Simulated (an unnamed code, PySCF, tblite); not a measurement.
Zinc-blende BAs: properties by level of theory

Reference values: lattice constant a 4.777 Å (measured, room temperature, not corrected to a static lattice; as tabulated in Lucero et al. (2012), arXiv:1111.4515); bulk modulus 142 GPa (measured, temperature not stated, not corrected to a static lattice; as tabulated in PMC11618452 (zinc blende boron arsenide), quoting Tian et al.).

```
level (code)           equilibrium lattice constant a (Å)  bulk modulus B0 (GPa)
---------------------  ----------------------------------  ---------------------
GFN1-xTB (tblite)                                   4.713                    157
HSE06-D3(BJ) (unnamed code)                               4.724                      ?
CCSD (PySCF)                                            ?                      ?
```

Complete the blanks.


- HSE06-D3(BJ) (unnamed code), bulk modulus B0 (GPa): 154
- CCSD (PySCF), equilibrium lattice constant a (Å): 4.759
- CCSD (PySCF), bulk modulus B0 (GPa): 146

Differences from the reference values (errors of the level alone only where the reference is corrected to a static lattice):

```
level         lattice constant a (%)  bulk modulus (%)
------------  ----------------------  ----------------
GFN1-xTB                       -1.34             +10.6
HSE06-D3(BJ)                   -1.11              +8.5
CCSD                           -0.38              +2.8
```

Nearest: lattice constant a, not ranked (reference at room or unstated temperature); bulk modulus, not ranked (reference at room or unstated temperature).

Caveats: the method was fitted mainly to molecules (GFN1-xTB); the run uses a supercell at the zone centre in place of a k mesh (GFN1-xTB); the values are pieced together from small k meshes and bases and are uncertain by at least 0.02 Å and 3 %, so their differences from the reference values aren't resolved (CCSD). The unnamed code's density-functional and Hartree–Fock values are scalar-relativistic unless marked +SOC, with PAW data made under PBE.

Differences are worked out from the printed values.

Static lattice: no zero-point or thermal effects.
